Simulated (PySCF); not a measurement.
**One shape, several levels: SO2 (sulfur dioxide)**

Wanted: a comparison of 6 runs (HF/STO-3G, HF/3-21G, B2PLYP/def2-TZVPP, M06-L/def2-TZVPP, PBE0/def2-TZVPP, wB97M-V/def2-TZVPP) of SO2 (sulfur dioxide). The job is set up through a Python script.

Program for the calculation: PySCF 2.14.0.

2 further runs of the same task are left out: 2 set aside as unsound or not needed.

**Experimental background.**

In its ground state SO$_2$ is a bent molecule with two equivalent, short S–O bonds of multiple-bond character, whose motions are a symmetric stretch $\nu_1$, a bend $\nu_2$ and an antisymmetric stretch $\nu_3$.

For the ground state, FTIR absorption of 1000 µL/L SO$_2$ in SF$_6$ at about atmospheric pressure has its characteristic peak at $1360$ cm$^{-1}$ [2]. The source calls this the symmetrical stretch [2], but the position is that of $\nu_3$; $\nu_1$ lies well below it. The monomer in its stable site in solid argon at 10 K has $\nu_3$ at $1355.0$ cm$^{-1}$ [3], and the small difference may come from the matrix.

Most of the values here are for the excited $\tilde{C}\,^1B_2$ state. Its 0–0 origin, from rotationally resolved UV spectra of earlier work, is $42573.450 \pm 0.004$ cm$^{-1}$ (uncertainties for this state are $2\sigma$) [1]. This origin includes the change in zero-point energy, which puts it roughly 700 cm$^{-1}$ below the difference between the potential minima. The same earlier work gives $\nu_2 = 377.483 \pm 0.004$ cm$^{-1}$, and a Coriolis-deperturbed fit based on earlier data gives $\nu_1 = 960.047 \pm 0.019$ cm$^{-1}$ [1].

IR-UV double resonance fluorescence in a supersonic jet places the $\nu_3$ fundamental at $212.576 \pm 0.006$ cm$^{-1}$ and the deperturbed levels $(0,0,3)$ and $(0,0,5)$ at $890.943 \pm 0.011$ and $1595.795 \pm 0.013$ cm$^{-1}$ [1]. The step from one to three quanta is thus 678 cm$^{-1}$, more than three times the fundamental, so no harmonic ladder describes this mode. Combination levels include $(0,1,1)$ at $582.196 \pm 0.010$ cm$^{-1}$, also deperturbed, and $(1,0,1)$ at $1261.311 \pm 0.007$ cm$^{-1}$ [1].

The effective rotational constants of the $\tilde{C}$ zero-point level, again from earlier work, are $A = 1.15050 \pm 0.00009$, $B = 0.34751 \pm 0.00005$ and $C = 0.26537 \pm 0.00004$ cm$^{-1}$ [1]. With one quantum of $\nu_3$ they become $1.1474 \pm 0.0016$, $0.3444 \pm 0.0005$ and $0.2614 \pm 0.0004$ cm$^{-1}$ [1].

In the absorption band between 190 and 220 nm, trace SO$_2$ in SF$_6$ has a peak at $205.79$ nm, located from the common zero of first-derivative spectra taken with an excimer lamp [4]. It is a single vibronic feature and not a vertical excitation energy.

Double ionisation of an effusive jet by $40.81$ eV photons, followed by electron and ion coincidences, yields O$_2^+$ + S$^+$ with an onset at about $35.3$ eV and peak intensity at about $36.2$ eV [5]. The channel arises from dication states in the region of $^3B_1$, $^1B_1$ and $^1B_2$, and its onset is well above the thermodynamic threshold for ground-state products [5].

Sources

[1] "Observation of b$_2$ symmetry vibrational levels of the SO$_2$ $\tilde{\mbox{C}}$ $^1$B$_2$ state: Vibrational level staggering, Coriolis interactions, and rotation-vibration constants" (2016, arXiv:1604.06817)
[2] "Electrochemical and Infrared Absorption Spectroscopy Detection of SF6 Decomposition Products" (2017, doi:10.3390/s17112627)
[3] "Structure and IR Spectroscopic Properties of HNCO Complexes with SO2 Isolated in Solid Argon" (2021, doi:10.3390/molecules26216441)
[4] "Application of Excimer Lamp in Quantitative Detection of SF6 Decomposition Component SO2" (2021, doi:10.3390/s21248165)
[5] "Abiotic molecular oxygen production -- ionic pathway from sulphur dioxide" (2021, arXiv:2108.12672)

The runs below aren't set against these values.

## Step 1: The system as given

SO2: 3 atoms, total charge 0, spin state singlet. SMILES: `O=S=O`. The shape is that of a PBE0-D4/def2-TZVP optimisation.

Bond lengths: O1–S2 1.431 Å, S2–O3 1.431 Å. Angles: O1–S2–O3 118.9°.

## Step 2: A single-point energy at HF/STO-3G (run 1)

File geometry.xyz:

```xyz
3

O     -0.974420     0.645900    -0.459510
S      0.269520     0.357380     0.186790
O      0.704900    -1.003280     0.272720
```

File calc.py:

```python
from pyscf import gto, scf

molecule = gto.M(
    atom='geometry.xyz',
    verbose=4,
    max_memory=1860,
    charge=0,
    basis='sto-3g',
)

mf = scf.RHF(molecule)
mf.conv_tol = 1e-10
mf.kernel()
if not mf.converged:
    mf = mf.newton().run(mf.mo_coeff, mf.mo_occ)

e_tot = mf.e_tot
print(f'total energy: {e_tot:.8f} hartree')
```

Launch:

```bash
$ OMP_NUM_THREADS=1 python calc.py
```

What it wrote:

```text
PySCF version 2.14.0

[INPUT] num. atoms = 3
[INPUT] num. electrons = 32
[INPUT] charge = 0
[INPUT] spin (= nelec alpha-beta = 2S) = 0
[INPUT] symmetry False subgroup None
[INPUT] Mole.unit = angstrom
[INPUT] Symbol           X                Y                Z      unit          X                Y                Z       unit  Magmom
[INPUT]  1 O     -0.974420000000   0.645900000000  -0.459510000000 AA   -1.841386930299   1.220574103857  -0.868348051499 Bohr   0.0
[INPUT]  2 S      0.269520000000   0.357380000000   0.186790000000 AA    0.509318985093   0.675350322397   0.352981942808 Bohr   0.0
[INPUT]  3 O      0.704900000000  -1.003280000000   0.272720000000 AA    1.332067945206  -1.895924426254   0.515366108691 Bohr   0.0

nuclear repulsion = 108.393821885227
number of shells = 11
number of NR pGTOs = 57
number of NR cGTOs = 19
basis = sto-3g
ecp = {}

******** <class 'pyscf.scf.hf.RHF'> ********
method = RHF
initial guess = minao
damping factor = 0
level_shift factor = 0
DIIS = <class 'pyscf.scf.diis.CDIIS'>
diis_start_cycle = 1
diis_space = 8
diis_damp = 0
SCF conv_tol = 1e-10
SCF conv_tol_grad = None
SCF max_cycles = 50
direct_scf = True
direct_scf_tol = 1e-13
Set gradient conv threshold to 1e-05
Initial guess from minao.
init E= -541.373519286761
  HOMO = -0.282413191822445  LUMO = -0.0588574189090403  gap/eV = 6.08326
cycle= 1 E= -540.431854849905  delta_E= 0.942  |g|= 0.637  |ddm|= 3.09
  HOMO = -0.205374436518991  LUMO = 0.175203409259386  gap/eV = 10.35605
cycle= 2 E= -540.581927318046  delta_E= -0.15  |g|= 0.247  |ddm|= 1.36
  HOMO = -0.281941347705973  LUMO = 0.16711884597913  gap/eV = 12.21955
cycle= 3 E= -540.602087097076  delta_E= -0.0202  |g|= 0.029  |ddm|= 0.336
  HOMO = -0.281710459912637  LUMO = 0.174078877334132  gap/eV = 12.40266
cycle= 4 E= -540.602684706681  delta_E= -0.000598  |g|= 0.00287  |ddm|= 0.0959
  HOMO = -0.281807832774587  LUMO = 0.17196997874699  gap/eV = 12.34792
cycle= 5 E= -540.602691607191  delta_E= -6.9e-06  |g|= 0.000885  |ddm|= 0.0104
  HOMO = -0.282000897676222  LUMO = 0.172116874303447  gap/eV = 12.35717
cycle= 6 E= -540.602692426213  delta_E= -8.19e-07  |g|= 0.000265  |ddm|= 0.00354
  HOMO = -0.282052251004067  LUMO = 0.172072390112009  gap/eV = 12.35736
cycle= 7 E= -540.602692505884  delta_E= -7.97e-08  |g|= 1.86e-05  |ddm|= 0.00134
  HOMO = -0.282054587621592  LUMO = 0.17208834134834  gap/eV = 12.35786
cycle= 8 E= -540.602692506076  delta_E= -1.92e-10  |g|= 1.38e-05  |ddm|= 6.23e-05
  HOMO = -0.282054796912624  LUMO = 0.172089580921658  gap/eV = 12.35790
cycle= 9 E= -540.60269250614  delta_E= -6.41e-11  |g|= 2.8e-06  |ddm|= 2.11e-05
  HOMO = -0.282054719239893  LUMO = 0.172088894311298  gap/eV = 12.35788
Extra cycle  E= -540.602692506144  delta_E= -3.87e-12  |g|= 1.91e-06  |ddm|= 6.97e-06
converged SCF energy = -540.602692506144
total energy: -540.60269251 hartree
```

Wall time 0.5 s (1 thread of Arm Neoverse V2, shared host); peak memory 0.099 GiB.

## Step 3: A single-point energy at HF/3-21G (run 2)

File job.py:

```python
# O=S=O
from pyscf import gto, scf

mol = gto.M(
    atom='''
O     -1.841387     1.220574    -0.868348
S      0.509319     0.675350     0.352982
O      1.332068    -1.895924     0.515366
''',
    unit='bohr',
    verbose=3,
    basis='3-21g',
    max_memory=1860,
    charge=0,
)

calc0 = scf.RHF(mol)
calc0.conv_tol = 1e-10
calc0.kernel()
if not calc0.converged:
    calc0 = calc0.newton().run(calc0.mo_coeff, calc0.mo_occ)

etot = calc0.e_tot
print(f'total energy: {etot:.8f} hartree')
```

Launch:

```bash
$ OMP_NUM_THREADS=1 python job.py
```

What it wrote:

```text
converged SCF energy = -544.246614492605
total energy: -544.24661449 hartree
```

It took 0.48 s on 1 thread of Arm Neoverse V2, shared host; peak memory 0.099 GiB.

Run 3 isn't shown in full; the table further down has it.

## Step 4: The energy at M06-L/def2-TZVPP (run 4)

File job.py:

```python
from pyscf import gto, dft

mol = gto.M(
    atom='''
O     -0.974420     0.645900    -0.459510
S      0.269520     0.357380     0.186790
O      0.704900    -1.003280     0.272720
''',
    basis='def2-tzvpp',
    max_memory=1860,
    verbose=3,
)

mf = dft.RKS(mol, xc='m06-l')
mf.conv_tol = 1e-10
mf.grids.level = 5
mf.kernel()
if not mf.converged:
    mf = mf.newton().run(mf.mo_coeff, mf.mo_occ)

energy = mf.e_tot
print('E = %.10f Eh' % energy)
```

Launch:

```bash
$ OMP_NUM_THREADS=1 python job.py
```

What it wrote:

```text
converged SCF energy = -548.684744386478
E = -548.6847443865 Eh
```

Wall time 22 s (1 thread of Arm Neoverse V2, shared host); peak memory 0.55 GiB.

Run 5 isn't shown in full; the table further down has it.

## Step 5: The energy at wB97M-V/def2-TZVPP (run 6)

File start.xyz:

```xyz
3
O2S
O     -0.974420     0.645900    -0.459510
S      0.269520     0.357380     0.186790
O      0.704900    -1.003280     0.272720
```

File calc.py:

```python
from pyscf import gto, dft

mol = gto.Mole()
mol.atom = 'start.xyz'
mol.max_memory = 1860
mol.verbose = 3
mol.basis = 'def2-tzvpp'
mol.spin = 0
mol.build()

mf = dft.RKS(mol, xc='wb97m-v')
mf.nlcgrids.level = 1
mf.conv_tol = 1e-10
mf.grids.level = 5
mf.kernel()
if not mf.converged:
    mf = mf.newton().run(mf.mo_coeff, mf.mo_occ)

e_final = mf.e_tot
print('E = %.10f Eh' % e_final)
```

Launch:

```bash
$ OMP_NUM_THREADS=1 python calc.py
```

What it wrote:

```text
converged SCF energy = -548.654364219744
E = -548.6543642197 Eh
```

Wall time 39 s (1 thread of Arm Neoverse V2, shared host); peak memory 0.57 GiB.

## Step 6: All runs side by side

| run | level | frozen core orbitals | integration grid | energy (Eh) | dipole moment (D) | HOMO energy (eV) | LUMO energy (eV) | wall time |
| --- | --- | --- | --- | --- | --- | --- | --- | --- |
| 1 | HF/STO-3G | – | – | -540.602693 | 1.76 | -7.68 | 4.68 | 0.5 s |
| 2 | HF/3-21G | – | – | -544.246614 | 2.56 | -12.68 | 0.25 | 0.48 s |
| 3 | B2PLYP/def2-TZVPP | 7 | 5 | -548.496299 | 1.91 | -11.03 | -1.98 | 10 s |
| 4 | M06-L/def2-TZVPP | – | 5 | -548.684744 | 1.54 | -8.05 | -4.08 | 22 s |
| 5 | PBE0/def2-TZVPP | – | 5 | -548.411239 | 1.69 | -9.52 | -3.35 | 10 s |
| 6 | wB97M-V/def2-TZVPP | – | 5 | -548.654364 | 1.80 | -11.90 | -0.97 | 39 s |

## Step 7: Summary of results

```
            quantity          value
 run 6: total energy  -548.65436 Eh
run 6: dipole moment         1.80 D
  run 6: HOMO energy      -11.90 eV
  run 6: LUMO energy       -0.97 eV
run 6: HOMO–LUMO gap       10.93 eV
```

**Reading.** The dipole moment (its size) runs from 1.54 D (M06-L/def2-TZVPP) to 2.56 D (HF/3-21G). The two ends differ in method and basis. The HOMO–LUMO gap runs from 3.96 eV (M06-L/def2-TZVPP) to 12.93 eV (HF/3-21G). Totals of different functionals can't be ranked against each other. In run 1 the basis is minimal, so the values are rough. All runs together took 82 s, the longest 39 s.
